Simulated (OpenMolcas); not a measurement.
**C3H8 (propane): B86PBE/def2-TZVP**

What is the vertical singlet–triplet gap of C3H8 (propane) at B86PBE/def2-TZVP? 

Program for the calculation: OpenMolcas 26.06.

**What was measured.**

From NIST CCCBDB, for the gas: dipole moment 0.08 D.

The runs below are set against these values where they give the same quantity.

## 1. The structure to begin with

C3H8 has 11 atoms, charge 0, and is taken as a singlet. SMILES: `CCC`. The coordinates come from a PBE0-D4/def2-TZVP relaxation.

Bond lengths: C1–C2 1.519 Å, C2–C3 1.519 Å, C1–H4 1.094 Å, C1–H5 1.094 Å, C1–H6 1.093 Å, C2–H7 1.095 Å, C2–H8 1.095 Å, C3–H9 1.093 Å, C3–H10 1.094 Å, C3–H11 1.094 Å. Some angles: C1–C2–C3 112.7°, C1–C2–H7 109.5°, C1–C2–H8 109.5°, C3–C2–H7 109.5°, C3–C2–H8 109.5°, C2–C1–H4 111.1°, C2–C1–H5 111.1°, C2–C1–H6 111.7°, C2–C3–H9 111.7°, C2–C3–H10 111.0°.

## 2. The energy at B86PBE/def2-TZVP

The input, struct.xyz:

```xyz
11

C     -0.832500     0.724300    -0.658500
C     -0.124000     0.185100     0.572600
C      0.924300    -0.861400     0.234500
H     -1.340400    -0.077400    -1.202300
H     -0.122300     1.189000    -1.348600
H     -1.581700     1.475200    -0.396800
H      0.347000     1.012100     1.114700
H     -0.861000    -0.244700     1.259400
H      1.423000    -1.237800     1.130800
H      1.692700    -0.448800    -0.425700
H      0.475000    -1.715700    -0.280200
```

The input, job.input:

```
* C3H8 Kohn-Sham DFT

&GATEWAY
 BASLIB=$CurrDir
 COORD=struct.xyz
 BASIS=def2-TZVP
 GROUP=NoSym

&SEWARD
 GRIDINPUT
 Grid=Fine
 End of Grid

&SCF
 KSDFT=B86PBE
 PRORBITALS=0
```

The basis set def2-TZVP is read from a file made from the Basis Set Exchange's data (not shown).

Launch:

```
$ export MOLCAS_MEM=1860
$ pymolcas job.input > job.log
```

The log of the run:

```text
--- Start Module: gateway ---
[...]
--- Stop Module: gateway /rc=_RC_ALL_IS_WELL_ ---
--- Start Module: seward ---
[...]
      Basis functions          141
--- Stop Module: seward /rc=_RC_ALL_IS_WELL_ ---
[...]
--- Start Module: scf ---
[...]
       Convergence after  11 Iterations
[...]
::    Total KS-DFT energy                            -119.1686804137
[...]
      Total spin, S                                     0.0000000000
[...]
      Total electronic charge=   26.000000
      Total            charge=   -0.000000
[...]
      Dipole Moment (debye):
      Origin of the operator (angstrom)=   -0.0080    0.0120    0.0371
                   X= -1.8881E-02               Y=  2.8109E-02               Z=  8.6772E-02           Total=  9.3145E-02
      Quadrupole Moment (debye*angstrom):
[...]
--- Stop Module: scf /rc=_RC_ALL_IS_WELL_ ---
[...]
```

Run time: 38 s. Hardware: 1 thread of Arm Neoverse V1, shared host; peak memory 1.1 GiB.

## 3. The triplet

struct.xyz is that of step 2.

The input, job.input:

```
>>> EXPORT MOLCAS_PRINT=2

&GATEWAY
 BasLib=$CurrDir
 Coord=struct.xyz
 Basis=def2-TZVP
 Group=NoSym

&SEWARD
 GridInput
 Grid=Fine
 End of Grid

&SCF
 UHF
 Spin=3
 KSDFT=B86PBE
 PrOrbitals=0
```

The basis set def2-TZVP is read from a file made from the Basis Set Exchange's data (not shown).

Launch:

```
$ export MOLCAS_MEM=1860
$ pymolcas job.input > job.log
```

The log of the run:

```text
--- Start Module: gateway ---
[...]
--- Stop Module: gateway /rc=_RC_ALL_IS_WELL_ ---
--- Start Module: seward ---
[...]
      Basis functions          141
--- Stop Module: seward /rc=_RC_ALL_IS_WELL_ ---
[...]
--- Start Module: scf ---
[...]
       Convergence after  20 Iterations
[...]
::    Total KS-DFT energy                            -118.8630565041
[...]
      Total spin, S                                     1.0005362928
[...]
      Total electronic charge=   26.000000
      Total            charge=   -0.000000
[...]
      Dipole Moment (debye):
      Origin of the operator (angstrom)=   -0.0080    0.0120    0.0371
                   X=  1.2945E-01               Y= -1.9378E-01               Z= -5.9957E-01           Total=  6.4327E-01
      Quadrupole Moment (debye*angstrom):
[...]
--- Stop Module: scf /rc=_RC_ALL_IS_WELL_ ---
[...]
```

Run time: 74 s. Hardware: 1 thread of Arm Neoverse V1, shared host; peak memory 1.1 GiB.

## 4. Summary of results

At B86PBE/def2-TZVP:

| quantity | value |
| --- | --- |
| singlet: total energy | -119.16868 Eh |
| singlet: dipole moment | 0.09 D |
| singlet: HOMO energy | -7.74 eV |
| singlet: LUMO energy | 0.50 eV |
| singlet: HOMO–LUMO gap | 8.24 eV |
| triplet: total energy | -118.86306 Eh |
| triplet: dipole moment | 0.64 D |
| triplet: HOMO energy (highest over α and β) | -0.69 eV |
| triplet: ⟨S²⟩ | 2.002 |
| vertical energy of the triplet above the singlet | 8.316 eV |

At this shape the triplet lies 8.32 eV (802 kJ/mol) above the singlet. Mulliken charges (singlet) run from -0.32 on C1 to +0.11 on H6. At B86PBE/def2-TZVP: Experiment gives 0.08 D for the dipole moment (NIST CCCBDB), so the computed value is 0.01 D (16 %) too high.
